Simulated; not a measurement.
# BH2− (singlet): one geometry, many settings at scale of all distances = 1.720

Aim: run BH2− (singlet) at one geometry under a spread of methods and options, and see what each costs and gives.

Program: an electronic-structure code, Gaussian basis. Level of theory: the settings change from run to run. These are calculated values, not measurements.

14 further runs of the same task are left out: 9 that didn't finish, 5 set aside as unsound or not needed.

## Step 1: The system

The geometry derives from a PBE0/def2-TZVPD stationary point (not a proven minimum). All distances are scaled together.

3 atoms, charge -1, spin multiplicity 1.

Atoms are counted from 1 here; the program's logs count them from 0.

No contacts short enough for the rule that draws bonds.

## Step 2: MP2 on RHF/6-31++G**

File in.yaml:

```yaml
crystal:
  periodic: [false, false, false]
  atoms:
    - {symbol: B, position_ang: [0.000000, -0.212193, 0.000000]}
    - {symbol: H, position_ang: [0.000000, 1.137976, -1.666811]}
    - {symbol: H, position_ang: [0.000000, 1.137976, 1.666811]}
basis:
  gaussian: {orbitals: "6-31++G**"}
total_charge: -1
magnetization: {spin_polarized: false}
correlation: {method: mp2, electrons: all}
scf: {lower_state_search: light}
```

Started as:

```console
> dft run in.yaml --threads 1 --pin off --events-out ev --progress --plain --max-ram 2393MiB
```

The log of the run:

```text
Functional definition: HF
  name "HF"
  cite "Fock, Z. Phys. 61, 126 (1930) doi:10.1007/BF01340294"
  parent pbe
  exchange = exact_x
  correlation = 0
273 factors; integrals over basis functions are off by at most 5.0e-4 eV
mean field evaluation 1: about -694.4710 eV, gradient 1.3e1 eV
mean field evaluation 2: about -694.4723 eV, gradient 1.3e1 eV
mean field evaluation 4: about -695.9533 eV, gradient 1.4e0 eV
mean field evaluation 8: about -695.9833 eV, gradient 6.6e-4 eV
mean field evaluation 16: about -686.8059 eV, gradient 5.3e-3 eV
mean field evaluation 32: about -695.8937 eV, gradient 2.6e0 eV
mean field -695.98329889 eV, -25.5769144799 hartree, gradient 3.1e-6 eV, S^2 0.000000; 5 other end points of the search recorded, 0 dependent functions left out; unrestricted orbitals would lower it
reference -695.98329889 eV, -25.5769144799 hartree; 4, 4 occupied and 27, 27 virtual orbitals, 273 factors
second order -2.56207387 eV of doubles, -0.00000000 eV of singles
Total energy: -698.54537276 eV, -25.6710689580 hartree
```

Run time: 0.15 s. Hardware: 1 thread of Arm Neoverse V1, shared host.

## Step 3: CISD/6-31++G**

Edit in.yaml of step 2 so:

```diff
@@ -9,4 +9,4 @@
 total_charge: -1
-magnetization: {spin_polarized: false}
-correlation: {method: mp2, electrons: all}
-scf: {lower_state_search: light}
+correlation: {active_space: {ras: {orbitals: [3, 0, 27], electrons: 6, max_holes: 2, max_particles: 2}, fixed_orbitals: true}}
+scf: {lower_state_search: off}
+output: {forces: true}
```

The command is unchanged.

The log of the run:

```text
Functional definition: HF
  name "HF"
  cite "Fock, Z. Phys. 61, 126 (1930) doi:10.1007/BF01340294"
  parent pbe
  exchange = exact_x
  correlation = 0
these checks for a lower state are left out or cut short: starts, cluster_reference, orbital_swaps, neighbouring_geometries, increment
273 factors; integrals over basis functions are off by at most 5.0e-4 eV
mean field evaluation 1: about -694.4710 eV, gradient 1.3e1 eV
mean field evaluation 2: about -694.4723 eV, gradient 1.3e1 eV
mean field evaluation 4: about -695.9533 eV, gradient 1.4e0 eV
mean field evaluation 8: about -695.9833 eV, gradient 6.6e-4 eV
mean field -695.98329889 eV, -25.5769144799 hartree, gradient 3.1e-6 eV, S^2 0.000000; 0 other end points of the search recorded, 0 dependent functions left out
reference -695.98329889 eV, -25.5769144799 hartree; 4, 4 occupied and 27, 27 virtual orbitals, 273 factors
state -699.20393649 eV, -25.6952707287 hartree
the calculation of the forces begins
Total energy: -699.20393649 eV, -25.6952707287 hartree
Atom 0 at     0.000000    -0.212193     0.000000 Å, force     0.000000     1.981601     0.000000 eV/Å
Atom 1 at     0.000000     1.137976    -1.666811 Å, force    -0.000000    -0.990801     1.397776 eV/Å
Atom 2 at     0.000000     1.137976     1.666811 Å, force    -0.000000    -0.990801    -1.397776 eV/Å
Dipole moment:     0.000000    -0.655309    -0.000000 e Å
Checks for a lower state left out: starts, cluster_reference, orbital_swaps, neighbouring_geometries, increment
```

Run time: 0.72 s. Hardware: 1 thread of Arm Neoverse V1, shared host.

From the report: 2,732 determinants.

## Step 4: CCSDT(Q)/B on RHF/cc-pVDZ

File in.yaml:

```yaml
crystal:
  periodic: [false, false, false]
  atoms:
    - {symbol: B, position_ang: [0.000000, -0.212193, 0.000000]}
    - {symbol: H, position_ang: [0.000000, 1.137976, -1.666811]}
    - {symbol: H, position_ang: [0.000000, 1.137976, 1.666811]}
basis:
  gaussian: {orbitals: cc-pVDZ, point_charges: [{charge: 1.00, position_ang: [4.269, 0.785, -0.729]}]}
total_charge: -1
magnetization: {spin_polarized: false}
correlation: {method: ccsdt_q_b, electrons: outside_noble_gas, diis_vectors: 12}
output: {forces: true}
```

Launched as before.

The log of the run:

```text
Functional definition: HF
  name "HF"
  cite "Fock, Z. Phys. 61, 126 (1930) doi:10.1007/BF01340294"
  parent pbe
  exchange = exact_x
  correlation = 0
407 factors; integrals over basis functions are off by at most 1.4e-7 eV
mean field evaluation 1: about -697.0725 eV, gradient 1.4e1 eV
mean field evaluation 2: about -697.0732 eV, gradient 1.4e1 eV
mean field evaluation 4: about -698.7798 eV, gradient 1.4e0 eV
mean field evaluation 8: about -698.8060 eV, gradient 2.8e-3 eV
mean field -698.80601479 eV, -25.6806473758 hartree, gradient 1.8e-6 eV, S^2 0.000000; 0 other end points of the search recorded, 0 dependent functions left out; unrestricted orbitals would lower it
mean field evaluation 16: about -698.7863 eV, gradient 3.4e0 eV
1 core orbitals not correlated: weight in the atoms' cores, before any rotation towards them, 1.000 or more for the frozen orbitals, at most 0.000 for the correlated occupied ones
reference -698.80601479 eV, -25.6806473758 hartree; 3, 3 occupied and 20, 20 virtual orbitals, 407 factors
second order -2.61010407 eV of doubles, -0.00000000 eV of singles
cycle   1  -3.19909283 eV  change   -5.9e-1 eV  update   1.1e-1
cycle   2  -3.65135974 eV  change   -4.5e-1 eV  update   5.9e-2
cycle   3  -3.88047931 eV  change   -2.3e-1 eV  update   3.5e-2
cycle   4  -3.88193288 eV  change   -1.5e-3 eV  update   1.0e-2
cycle   5  -3.89276674 eV  change   -1.1e-2 eV  update   3.7e-3
cycle   6  -3.88994331 eV  change    2.8e-3 eV  update   1.5e-3
cycle   7  -3.88900766 eV  change    9.4e-4 eV  update   8.6e-4
cycle   8  -3.89074838 eV  change   -1.7e-3 eV  update   5.0e-4
cycle   9  -3.89039296 eV  change    3.6e-4 eV  update   3.0e-4
cycle  10  -3.88981942 eV  change    5.7e-4 eV  update   1.9e-4
cycle  11  -3.89022355 eV  change   -4.0e-4 eV  update   1.3e-4
cycle  12  -3.89030878 eV  change   -8.5e-5 eV  update   5.8e-5
cycle  13  -3.89016623 eV  change    1.4e-4 eV  update   2.9e-5
cycle  14  -3.89021554 eV  change   -4.9e-5 eV  update   1.2e-5
cycle  15  -3.89021143 eV  change    4.1e-6 eV  update   6.6e-6
cycle  16  -3.89021417 eV  change   -2.7e-6 eV  update   4.6e-6
cycle  17  -3.89021005 eV  change    4.1e-6 eV  update   2.4e-6
cycle  18  -3.89021052 eV  change   -4.7e-7 eV  update   1.2e-6
cycle  19  -3.89021041 eV  change    1.1e-7 eV  update   6.6e-7
perturbative correction 0.00439226 eV, 0.0001614126 hartree
the calculation of the forces begins
Total energy: -702.69183294 eV, -25.8234485589 hartree
Atom 0 at     0.000000    -0.212193     0.000000 Å, force     0.238065     1.982723     0.044435 eV/Å
Atom 1 at     0.000000     1.137976    -1.666811 Å, force     0.254518    -0.950139     1.424394 eV/Å
Atom 2 at     0.000000     1.137976     1.666811 Å, force     0.136315    -1.009290    -1.530072 eV/Å
Dipole moment:    -0.118689    -0.404737     0.074583 e Å
```

Run time: 2.7 s. Hardware: 1 thread of Arm Neoverse V1, shared host.

From the report: correlation -3.8858 eV; T1 0.038; largest double amplitude 0.13.

## Step 5: NEVPT4(SD)(4,7)/def2-SVP

File in.yaml:

```yaml
crystal:
  periodic: [false, false, false]
  atoms:
    - {symbol: B, position_ang: [0.000000, -0.212193, 0.000000]}
    - {symbol: H, position_ang: [0.000000, 1.137976, -1.666811]}
    - {symbol: H, position_ang: [0.000000, 1.137976, 1.666811]}
basis:
  gaussian: {orbitals: def2-SVP}
total_charge: -1
correlation: {method: fic_nevpt4_sd, electrons: all, active_space: {window: {electrons: 4, orbitals: 7}}}
accuracy: high
```

Same command.

The log of the run:

```text
Functional definition: HF
  name "HF"
  cite "Fock, Z. Phys. 61, 126 (1930) doi:10.1007/BF01340294"
  parent pbe
  exchange = exact_x
  correlation = 0
456 factors; integrals over basis functions are off by at most 2.8e-9 eV
mean field evaluation 1: about -693.2195 eV, gradient 1.4e1 eV
mean field evaluation 2: about -693.2225 eV, gradient 1.4e1 eV
mean field evaluation 4: about -694.9379 eV, gradient 1.4e0 eV
mean field evaluation 8: about -694.9635 eV, gradient 3.3e-4 eV
mean field evaluation 16: about -672.4084 eV, gradient 2.2e1 eV
mean field evaluation 32: about -685.1336 eV, gradient 2.1e0 eV
mean field -694.96347833 eV, -25.5394367654 hartree, gradient 8.6e-9 eV, S^2 0.000000; 3 other end points of the search recorded, 0 dependent functions left out; unrestricted orbitals would lower it
reference -694.96347833 eV, -25.5394367654 hartree; 4, 4 occupied and 20, 20 virtual orbitals, 456 factors
state -696.77683545 eV, -25.6060764104 hartree
state -696.77683545 eV, -25.6060764104 hartree; corrected -698.59666921 eV, -25.6729540677 hartree
Total energy: -698.59666921 eV, -25.6729540677 hartree
```

Wall time 2.9 s (1 thread of Arm Neoverse V1, shared host).

From the report: 225 determinants; active occupations 1.90, 1.89, 0.11, 0.09, 0.00, 0.00, 0.00.

## Step 6: CISD/6-31++G**

File in.yaml:

```yaml
crystal:
  periodic: [false, false, false]
  atoms:
    - {symbol: B, position_ang: [0.000000, -0.212193, 0.000000]}
    - {symbol: H, position_ang: [0.000000, 1.137976, -1.666811]}
    - {symbol: H, position_ang: [0.000000, 1.137976, 1.666811]}
basis:
  gaussian: {orbitals: "6-31++G**"}
total_charge: -1
correlation: {active_space: {ras: {orbitals: [3, 0, 27], electrons: 6, max_holes: 2, max_particles: 2}, fixed_orbitals: true}}
scf: {lower_state_search: light}
output: {forces: true}
```

The command is unchanged.

The log of the run:

```text
Functional definition: HF
  name "HF"
  cite "Fock, Z. Phys. 61, 126 (1930) doi:10.1007/BF01340294"
  parent pbe
  exchange = exact_x
  correlation = 0
273 factors; integrals over basis functions are off by at most 5.0e-4 eV
mean field evaluation 1: about -694.4710 eV, gradient 1.3e1 eV
mean field evaluation 2: about -694.4723 eV, gradient 1.3e1 eV
mean field evaluation 4: about -695.9533 eV, gradient 1.4e0 eV
mean field evaluation 8: about -695.9833 eV, gradient 6.6e-4 eV
mean field evaluation 16: about -686.8059 eV, gradient 5.3e-3 eV
mean field evaluation 32: about -695.8937 eV, gradient 2.6e0 eV
mean field -695.98329889 eV, -25.5769144799 hartree, gradient 3.1e-6 eV, S^2 0.000000; 5 other end points of the search recorded, 0 dependent functions left out
reference -695.98329889 eV, -25.5769144799 hartree; 4, 4 occupied and 27, 27 virtual orbitals, 273 factors
state -699.20393649 eV, -25.6952707287 hartree
the calculation of the forces begins
Total energy: -699.20393649 eV, -25.6952707287 hartree
Atom 0 at     0.000000    -0.212193     0.000000 Å, force     0.000000     1.981601     0.000000 eV/Å
Atom 1 at     0.000000     1.137976    -1.666811 Å, force    -0.000000    -0.990801     1.397776 eV/Å
Atom 2 at     0.000000     1.137976     1.666811 Å, force    -0.000000    -0.990801    -1.397776 eV/Å
Dipole moment:     0.000000    -0.655309    -0.000000 e Å
```

Wall time 0.75 s (1 thread of Arm Neoverse V1, shared host).

From the report: 2,732 determinants.

## Step 7: BCCD on RHF/6-31++G**

Edit in.yaml of step 6 so:

```diff
@@ -9,4 +9,3 @@
 total_charge: -1
-correlation: {active_space: {ras: {orbitals: [3, 0, 27], electrons: 6, max_holes: 2, max_particles: 2}, fixed_orbitals: true}}
-scf: {lower_state_search: light}
-output: {forces: true}
+magnetization: {spin_polarized: false}
+correlation: {method: bccd, electrons: all}
```

Launched as before.

The log of the run:

```text
Functional definition: HF
  name "HF"
  cite "Fock, Z. Phys. 61, 126 (1930) doi:10.1007/BF01340294"
  parent pbe
  exchange = exact_x
  correlation = 0
273 factors; integrals over basis functions are off by at most 5.0e-4 eV
mean field evaluation 1: about -694.4710 eV, gradient 1.3e1 eV
mean field evaluation 2: about -694.4723 eV, gradient 1.3e1 eV
mean field evaluation 4: about -695.9533 eV, gradient 1.4e0 eV
mean field evaluation 8: about -695.9833 eV, gradient 6.6e-4 eV
mean field evaluation 16: about -695.9833 eV, gradient 1.1e-1 eV
mean field evaluation 32: about -695.9739 eV, gradient 7.5e-1 eV
mean field evaluation 64: about -678.9831 eV, gradient 9.0e0 eV
mean field evaluation 96: about -677.8714 eV, gradient 4.1e0 eV
mean field -695.98329889 eV, -25.5769144799 hartree, gradient 3.1e-6 eV, S^2 0.000000; 5 other end points of the search recorded, 0 dependent functions left out; unrestricted orbitals would lower it
determinant -695.98329889 eV, -25.5769144799 hartree, with singles and doubles -699.52053864 eV, -25.7069056430 hartree
determinant -686.80503576 eV, -25.2396195310 hartree, with no singles and doubles
reference -695.98329889 eV, -25.5769144799 hartree; 4, 4 occupied and 27, 27 virtual orbitals, 273 factors
second order -2.56207387 eV of doubles, -0.00000000 eV of singles
cycle   1  -3.51863738 eV  change    1.9e-2 eV  update   2.7e-2
cycle   2  -3.50528370 eV  change    1.3e-2 eV  update   5.2e-3
cycle   3  -3.50580822 eV  change   -5.2e-4 eV  update   2.9e-3
cycle   4  -3.50327454 eV  change    2.5e-3 eV  update   7.9e-4
cycle   5  -3.50287972 eV  change    3.9e-4 eV  update   3.5e-4
cycle   6  -3.50284760 eV  change    3.2e-5 eV  update   1.4e-4
cycle   7  -3.50291957 eV  change   -7.2e-5 eV  update   6.2e-5
cycle   8  -3.50293462 eV  change   -1.5e-5 eV  update   2.5e-5
cycle   9  -3.50293420 eV  change    4.1e-7 eV  update   1.0e-5
cycle  10  -3.50293240 eV  change    1.8e-6 eV  update   4.1e-6
Total energy: -699.48623129 eV, -25.7056448712 hartree
```

It took 0.39 s on 1 thread of Arm Neoverse V1, shared host.

From the report: correlation -3.5029 eV; largest double amplitude 0.10.

(Continued in part 2 of 2.)
